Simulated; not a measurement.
# BH4 (doublet): HSE06, B2PLYP, RPA-PBE over a scan of the distance B1–H4 along a hydrogen transfer, cc-pVDZ, part 2 of 3

Gaussian basis; cc-pVDZ, all electrons in the functionals, frozen cores in the correlation of double hybrids and RPA. The steps go on from the part before.

### Step 11. B2PLYP, 1.110 Å

in.yaml

```yaml
crystal:
  periodic: [false, false, false]
  atoms:
    - {symbol: B, position_ang: [-0.145495, 0.000000, 0.000000]}
    - {symbol: H, position_ang: [-0.742228, 1.033571, 0.000000]}
    - {symbol: H, position_ang: [-0.742228, -1.033571, 0.000000]}
    - {symbol: H, position_ang: [0.964505, 0.000000, 0.000000]}
    - {symbol: H, position_ang: [2.080505, 0.000000, 0.000000]}
basis:
  gaussian: {orbitals: cc-pVDZ}
magnetization: {spin_polarized: true, initial_magnetization: 1}
hamiltonian: {xc: {name: B2PLYP}}
correlation: {electrons: outside_noble_gas}
```

Launch:

```
> dft run in.yaml --threads 1 --pin off --events-out ev --progress --plain --max-ram 2816MiB --backend cpu
```

Output, cut to the lines that bear on the results:

```text
Functional definition: B2PLYP
  name "B2PLYP"
  cite "Grimme, J. Chem. Phys. 124, 034108 (2006) doi:10.1063/1.2148954"
  cite "Becke, Phys. Rev. A 38, 3098 (1988) doi:10.1103/PhysRevA.38.3098"
  cite "Lee, Yang & Parr, Phys. Rev. B 37, 785 (1988) doi:10.1103/PhysRevB.37.785"
[...]
303 factors; integrals over basis functions are off by at most 1.1e-3 eV
[...]
mean field -734.75385386 eV, -27.0017060953 hartree, gradient 3.5e-6 eV, S^2 0.754121; 0 other end points of the search recorded, 0 dependent functions left out
1 core orbitals not correlated: weight in the atoms' cores, before any rotation towards them, 1.000 or more for the frozen orbitals, at most 0.000 for the correlated occupied ones
reference -734.75398533 eV, -27.0017109267 hartree; 4, 3 occupied and 29, 30 virtual orbitals, 303 factors
second order -3.27235349 eV of doubles, -0.00000000 eV of singles
Total energy: -735.63752077 eV, -27.0341802553 hartree
```

Run time: 0.44 s. Hardware: 1 thread of AMD EPYC 7R13, shared host.

From the report: ⟨S²⟩ of the determinant 0.754 (pure doublet: 0.75).

### Step 12. B2PLYP, 1.194 Å

in.yaml

```yaml
crystal:
  periodic: [false, false, false]
  atoms:
    - {symbol: B, position_ang: [-0.151163, 0.000000, 0.000000]}
    - {symbol: H, position_ang: [-0.747896, 1.033571, 0.000000]}
    - {symbol: H, position_ang: [-0.747896, -1.033571, 0.000000]}
    - {symbol: H, position_ang: [1.042302, 0.000000, 0.000000]}
    - {symbol: H, position_ang: [2.074837, 0.000000, 0.000000]}
basis:
  gaussian: {orbitals: cc-pVDZ}
magnetization: {spin_polarized: true, initial_magnetization: 1}
hamiltonian: {xc: {name: B2PLYP}}
correlation: {electrons: outside_noble_gas}
```

Launched as before.

Output, cut to the lines that bear on the results:

```text
Functional definition: B2PLYP
  name "B2PLYP"
  cite "Grimme, J. Chem. Phys. 124, 034108 (2006) doi:10.1063/1.2148954"
  cite "Becke, Phys. Rev. A 38, 3098 (1988) doi:10.1103/PhysRevA.38.3098"
  cite "Lee, Yang & Parr, Phys. Rev. B 37, 785 (1988) doi:10.1103/PhysRevB.37.785"
[...]
303 factors; integrals over basis functions are off by at most 1.2e-3 eV
[...]
mean field -734.86689742 eV, -27.0058603695 hartree, gradient 9.9e-6 eV, S^2 0.756012; 0 other end points of the search recorded, 0 dependent functions left out
1 core orbitals not correlated: weight in the atoms' cores, before any rotation towards them, 1.000 or more for the frozen orbitals, at most 0.000 for the correlated occupied ones
reference -734.86702873 eV, -27.0058651951 hartree; 4, 3 occupied and 29, 30 virtual orbitals, 303 factors
second order -3.33485280 eV of doubles, -0.00000000 eV of singles
Total energy: -735.76743899 eV, -27.0389546618 hartree
```

It took 0.64 s on 1 thread of AMD EPYC 7R13, shared host.

From the report: ⟨S²⟩ of the determinant 0.756 (pure doublet: 0.75).

### Step 13. B2PLYP, 1.235 Å

in.yaml

```yaml
crystal:
  periodic: [false, false, false]
  atoms:
    - {symbol: B, position_ang: [-0.153983, 0.000000, 0.000000]}
    - {symbol: H, position_ang: [-0.750717, 1.033571, 0.000000]}
    - {symbol: H, position_ang: [-0.750717, -1.033571, 0.000000]}
    - {symbol: H, position_ang: [1.081017, 0.000000, 0.000000]}
    - {symbol: H, position_ang: [2.072017, 0.000000, 0.000000]}
basis:
  gaussian: {orbitals: cc-pVDZ}
magnetization: {spin_polarized: true, initial_magnetization: 1}
hamiltonian: {xc: {name: B2PLYP}}
correlation: {electrons: outside_noble_gas}
```

Same command.

Output, cut to the lines that bear on the results:

```text
Functional definition: B2PLYP
  name "B2PLYP"
  cite "Grimme, J. Chem. Phys. 124, 034108 (2006) doi:10.1063/1.2148954"
  cite "Becke, Phys. Rev. A 38, 3098 (1988) doi:10.1103/PhysRevA.38.3098"
  cite "Lee, Yang & Parr, Phys. Rev. B 37, 785 (1988) doi:10.1103/PhysRevB.37.785"
[...]
303 factors; integrals over basis functions are off by at most 1.2e-3 eV
[...]
mean field -734.87101364 eV, -27.0060116379 hartree, gradient 2.8e-6 eV, S^2 0.757118; 0 other end points of the search recorded, 0 dependent functions left out
1 core orbitals not correlated: weight in the atoms' cores, before any rotation towards them, 1.000 or more for the frozen orbitals, at most 0.000 for the correlated occupied ones
reference -734.87114516 eV, -27.0060164712 hartree; 4, 3 occupied and 29, 30 virtual orbitals, 303 factors
second order -3.36323484 eV of doubles, -0.00000000 eV of singles
Total energy: -735.77921857 eV, -27.0393875534 hartree
```

Wall time 0.49 s (1 thread of AMD EPYC 7R13, shared host).

From the report: ⟨S²⟩ of the determinant 0.757 (pure doublet: 0.75).

From 1.194 Å: -0.3 kcal/mol.

### Step 14. B2PLYP, 1.276 Å

in.yaml

```yaml
crystal:
  periodic: [false, false, false]
  atoms:
    - {symbol: B, position_ang: [-0.156768, 0.000000, 0.000000]}
    - {symbol: H, position_ang: [-0.753501, 1.033571, 0.000000]}
    - {symbol: H, position_ang: [-0.753501, -1.033571, 0.000000]}
    - {symbol: H, position_ang: [1.119232, 0.000000, 0.000000]}
    - {symbol: H, position_ang: [2.069232, 0.000000, 0.000000]}
basis:
  gaussian: {orbitals: cc-pVDZ}
magnetization: {spin_polarized: true, initial_magnetization: 1}
hamiltonian: {xc: {name: B2PLYP}}
correlation: {electrons: outside_noble_gas}
```

Same command.

Output, cut to the lines that bear on the results:

```text
Functional definition: B2PLYP
  name "B2PLYP"
  cite "Grimme, J. Chem. Phys. 124, 034108 (2006) doi:10.1063/1.2148954"
  cite "Becke, Phys. Rev. A 38, 3098 (1988) doi:10.1103/PhysRevA.38.3098"
  cite "Lee, Yang & Parr, Phys. Rev. B 37, 785 (1988) doi:10.1103/PhysRevB.37.785"
[...]
303 factors; integrals over basis functions are off by at most 1.2e-3 eV
[...]
mean field -734.85487171 eV, -27.0054184329 hartree, gradient 3.2e-6 eV, S^2 0.758192; 2 other end points of the search recorded, 0 dependent functions left out
1 core orbitals not correlated: weight in the atoms' cores, before any rotation towards them, 1.000 or more for the frozen orbitals, at most 0.000 for the correlated occupied ones
reference -734.85500362 eV, -27.0054232804 hartree; 4, 3 occupied and 29, 30 virtual orbitals, 303 factors
second order -3.38704611 eV of doubles, -0.00000000 eV of singles
Total energy: -735.76950607 eV, -27.0390306256 hartree
```

Run time: 0.55 s. Hardware: 1 thread of AMD EPYC 7R13, shared host.

From the report: ⟨S²⟩ of the determinant 0.758 (pure doublet: 0.75).

From 1.194 Å: 0.0 kcal/mol.

### Step 15. B2PLYP, 1.317 Å

in.yaml

```yaml
crystal:
  periodic: [false, false, false]
  atoms:
    - {symbol: B, position_ang: [-0.159552, 0.000000, 0.000000]}
    - {symbol: H, position_ang: [-0.756285, 1.033571, 0.000000]}
    - {symbol: H, position_ang: [-0.756285, -1.033571, 0.000000]}
    - {symbol: H, position_ang: [1.157448, 0.000000, 0.000000]}
    - {symbol: H, position_ang: [2.066448, 0.000000, 0.000000]}
basis:
  gaussian: {orbitals: cc-pVDZ}
magnetization: {spin_polarized: true, initial_magnetization: 1}
hamiltonian: {xc: {name: B2PLYP}}
correlation: {electrons: outside_noble_gas}
```

Same command.

Output, cut to the lines that bear on the results:

```text
Functional definition: B2PLYP
  name "B2PLYP"
  cite "Grimme, J. Chem. Phys. 124, 034108 (2006) doi:10.1063/1.2148954"
  cite "Becke, Phys. Rev. A 38, 3098 (1988) doi:10.1103/PhysRevA.38.3098"
  cite "Lee, Yang & Parr, Phys. Rev. B 37, 785 (1988) doi:10.1103/PhysRevB.37.785"
[...]
303 factors; integrals over basis functions are off by at most 1.2e-3 eV
[...]
mean field -734.82585631 eV, -27.0043521364 hartree, gradient 4.1e-6 eV, S^2 0.759090; 2 other end points of the search recorded, 0 dependent functions left out
1 core orbitals not correlated: weight in the atoms' cores, before any rotation towards them, 1.000 or more for the frozen orbitals, at most 0.000 for the correlated occupied ones
reference -734.82598873 eV, -27.0043570029 hartree; 4, 3 occupied and 29, 30 virtual orbitals, 303 factors
second order -3.40471703 eV of doubles, -0.00000000 eV of singles
Total energy: -735.74526233 eV, -27.0381396846 hartree
```

Wall time 0.62 s (1 thread of AMD EPYC 7R13, shared host).

From the report: ⟨S²⟩ of the determinant 0.759 (pure doublet: 0.75).

From 1.194 Å: +0.5 kcal/mol.

### Step 16. B2PLYP, 1.358 Å

in.yaml

```yaml
crystal:
  periodic: [false, false, false]
  atoms:
    - {symbol: B, position_ang: [-0.162336, 0.000000, 0.000000]}
    - {symbol: H, position_ang: [-0.759069, 1.033571, 0.000000]}
    - {symbol: H, position_ang: [-0.759069, -1.033571, 0.000000]}
    - {symbol: H, position_ang: [1.195664, 0.000000, 0.000000]}
    - {symbol: H, position_ang: [2.063664, 0.000000, 0.000000]}
basis:
  gaussian: {orbitals: cc-pVDZ}
magnetization: {spin_polarized: true, initial_magnetization: 1}
hamiltonian: {xc: {name: B2PLYP}}
correlation: {electrons: outside_noble_gas}
```

Same command.

Output, cut to the lines that bear on the results:

```text
Functional definition: B2PLYP
  name "B2PLYP"
  cite "Grimme, J. Chem. Phys. 124, 034108 (2006) doi:10.1063/1.2148954"
  cite "Becke, Phys. Rev. A 38, 3098 (1988) doi:10.1103/PhysRevA.38.3098"
  cite "Lee, Yang & Parr, Phys. Rev. B 37, 785 (1988) doi:10.1103/PhysRevB.37.785"
[...]
303 factors; integrals over basis functions are off by at most 1.1e-3 eV
[...]
mean field -734.78806789 eV, -27.0029634376 hartree, gradient 5.3e-6 eV, S^2 0.759636; 2 other end points of the search recorded, 0 dependent functions left out
1 core orbitals not correlated: weight in the atoms' cores, before any rotation towards them, 1.000 or more for the frozen orbitals, at most 0.000 for the correlated occupied ones
reference -734.78820084 eV, -27.0029683235 hartree; 4, 3 occupied and 29, 30 virtual orbitals, 303 factors
second order -3.41450919 eV of doubles, -0.00000000 eV of singles
Total energy: -735.71011832 eV, -27.0368481661 hartree
```

Wall time 0.51 s (1 thread of AMD EPYC 7R13, shared host).

From the report: ⟨S²⟩ of the determinant 0.760 (pure doublet: 0.75).

From 1.194 Å: +1.3 kcal/mol.

### Step 17. B2PLYP, 1.399 Å

in.yaml

```yaml
crystal:
  periodic: [false, false, false]
  atoms:
    - {symbol: B, position_ang: [-0.165120, 0.000000, 0.000000]}
    - {symbol: H, position_ang: [-0.761854, 1.033571, 0.000000]}
    - {symbol: H, position_ang: [-0.761854, -1.033571, 0.000000]}
    - {symbol: H, position_ang: [1.233880, 0.000000, 0.000000]}
    - {symbol: H, position_ang: [2.060880, 0.000000, 0.000000]}
basis:
  gaussian: {orbitals: cc-pVDZ}
magnetization: {spin_polarized: true, initial_magnetization: 1}
hamiltonian: {xc: {name: B2PLYP}}
correlation: {electrons: outside_noble_gas}
```

Launched as before.

Output, cut to the lines that bear on the results:

```text
Functional definition: B2PLYP
  name "B2PLYP"
  cite "Grimme, J. Chem. Phys. 124, 034108 (2006) doi:10.1063/1.2148954"
  cite "Becke, Phys. Rev. A 38, 3098 (1988) doi:10.1103/PhysRevA.38.3098"
  cite "Lee, Yang & Parr, Phys. Rev. B 37, 785 (1988) doi:10.1103/PhysRevB.37.785"
[...]
302 factors; integrals over basis functions are off by at most 1.4e-3 eV
[...]
mean field -734.74175474 eV, -27.0012614608 hartree, gradient 6.1e-6 eV, S^2 0.759701; 2 other end points of the search recorded, 0 dependent functions left out
1 core orbitals not correlated: weight in the atoms' cores, before any rotation towards them, 1.000 or more for the frozen orbitals, at most 0.000 for the correlated occupied ones
reference -734.74188803 eV, -27.0012663593 hartree; 4, 3 occupied and 29, 30 virtual orbitals, 302 factors
second order -3.41525279 eV of doubles, -0.00000000 eV of singles
Total energy: -735.66400629 eV, -27.0351535801 hartree
```

Run time: 0.7 s. Hardware: 1 thread of AMD EPYC 7R13, shared host.

From the report: ⟨S²⟩ of the determinant 0.760 (pure doublet: 0.75).

From 1.194 Å: +2.4 kcal/mol.

### Step 18. B2PLYP, 1.440 Å

in.yaml

```yaml
crystal:
  periodic: [false, false, false]
  atoms:
    - {symbol: B, position_ang: [-0.167904, 0.000000, 0.000000]}
    - {symbol: H, position_ang: [-0.764638, 1.033571, 0.000000]}
    - {symbol: H, position_ang: [-0.764638, -1.033571, 0.000000]}
    - {symbol: H, position_ang: [1.272096, 0.000000, 0.000000]}
    - {symbol: H, position_ang: [2.058096, 0.000000, 0.000000]}
basis:
  gaussian: {orbitals: cc-pVDZ}
magnetization: {spin_polarized: true, initial_magnetization: 1}
hamiltonian: {xc: {name: B2PLYP}}
correlation: {electrons: outside_noble_gas}
```

Same command.

Output, cut to the lines that bear on the results:

```text
Functional definition: B2PLYP
  name "B2PLYP"
  cite "Grimme, J. Chem. Phys. 124, 034108 (2006) doi:10.1063/1.2148954"
  cite "Becke, Phys. Rev. A 38, 3098 (1988) doi:10.1103/PhysRevA.38.3098"
  cite "Lee, Yang & Parr, Phys. Rev. B 37, 785 (1988) doi:10.1103/PhysRevB.37.785"
[...]
301 factors; integrals over basis functions are off by at most 1.2e-3 eV
[...]
mean field -734.68253516 eV, -26.9990851816 hartree, gradient 6.3e-6 eV, S^2 0.759266; 2 other end points of the search recorded, 0 dependent functions left out
1 core orbitals not correlated: weight in the atoms' cores, before any rotation towards them, 1.000 or more for the frozen orbitals, at most 0.000 for the correlated occupied ones
reference -734.68266838 eV, -26.9990900770 hartree; 4, 3 occupied and 29, 30 virtual orbitals, 301 factors
second order -3.40661496 eV of doubles, -0.00000000 eV of singles
Total energy: -735.60245442 eV, -27.0328915906 hartree
```

Run time: 0.7 s. Hardware: 1 thread of AMD EPYC 7R13, shared host.

From the report: ⟨S²⟩ of the determinant 0.759 (pure doublet: 0.75).

From 1.194 Å: +3.8 kcal/mol.

### Step 19. B2PLYP, 1.481 Å

in.yaml

```yaml
crystal:
  periodic: [false, false, false]
  atoms:
    - {symbol: B, position_ang: [-0.170689, 0.000000, 0.000000]}
    - {symbol: H, position_ang: [-0.767422, 1.033571, 0.000000]}
    - {symbol: H, position_ang: [-0.767422, -1.033571, 0.000000]}
    - {symbol: H, position_ang: [1.310311, 0.000000, 0.000000]}
    - {symbol: H, position_ang: [2.055311, 0.000000, 0.000000]}
basis:
  gaussian: {orbitals: cc-pVDZ}
magnetization: {spin_polarized: true, initial_magnetization: 1}
hamiltonian: {xc: {name: B2PLYP}}
correlation: {electrons: outside_noble_gas}
```

Launched as before.

Output, cut to the lines that bear on the results:

```text
Functional definition: B2PLYP
  name "B2PLYP"
  cite "Grimme, J. Chem. Phys. 124, 034108 (2006) doi:10.1063/1.2148954"
  cite "Becke, Phys. Rev. A 38, 3098 (1988) doi:10.1103/PhysRevA.38.3098"
  cite "Lee, Yang & Parr, Phys. Rev. B 37, 785 (1988) doi:10.1103/PhysRevB.37.785"
[...]
301 factors; integrals over basis functions are off by at most 9.9e-4 eV
[...]
mean field -734.60077303 eV, -26.9960804785 hartree, gradient 6.0e-6 eV, S^2 0.758430; 2 other end points of the search recorded, 0 dependent functions left out
1 core orbitals not correlated: weight in the atoms' cores, before any rotation towards them, 1.000 or more for the frozen orbitals, at most 0.000 for the correlated occupied ones
reference -734.60090552 eV, -26.9960853475 hartree; 4, 3 occupied and 29, 30 virtual orbitals, 301 factors
second order -3.38917759 eV of doubles, -0.00000000 eV of singles
Total energy: -735.51598347 eV, -27.0297138419 hartree
```

It took 0.58 s on 1 thread of AMD EPYC 7R13, shared host.

From the report: ⟨S²⟩ of the determinant 0.758 (pure doublet: 0.75).

From 1.194 Å: +5.8 kcal/mol.

### Step 20. RPA-PBE, 1.110 Å

in.yaml

```yaml
crystal:
  periodic: [false, false, false]
  atoms:
    - {symbol: B, position_ang: [-0.145495, 0.000000, 0.000000]}
    - {symbol: H, position_ang: [-0.742228, 1.033571, 0.000000]}
    - {symbol: H, position_ang: [-0.742228, -1.033571, 0.000000]}
    - {symbol: H, position_ang: [0.964505, 0.000000, 0.000000]}
    - {symbol: H, position_ang: [2.080505, 0.000000, 0.000000]}
basis:
  gaussian: {orbitals: cc-pVDZ}
magnetization: {spin_polarized: true, initial_magnetization: 1}
hamiltonian: {xc: {name: PBE}}
correlation: {method: rpa, electrons: outside_noble_gas}
```

Same command.

Output, cut to the lines that bear on the results:

```text
Functional definition: PBE
  name "PBE"
  cite "Perdew, Burke & Ernzerhof, Phys. Rev. Lett. 77, 3865 (1996) doi:10.1103/PhysRevLett.77.3865"
  parent pbe
[...]
303 factors; integrals over basis functions are off by at most 1.1e-3 eV
[...]
mean field -735.13209388 eV, -27.0156061598 hartree, gradient 4.5e-6 eV, S^2 0.751832; 5 other end points of the search recorded, 0 dependent functions left out
1 core orbitals not correlated: weight in the atoms' cores, before any rotation towards them, 1.000 or more for the frozen orbitals, at most 0.000 for the correlated occupied ones
reference -730.45291268 eV, -26.8436494223 hartree; 4, 3 occupied and 29, 30 virtual orbitals, 303 factors
Total energy: -736.53691712 eV, -27.0672324616 hartree
```

It took 1.1 s on 1 thread of AMD EPYC 7R13, shared host.

From the report: ⟨S²⟩ of the determinant 0.752 (pure doublet: 0.75).

[end of part 2 of 3]
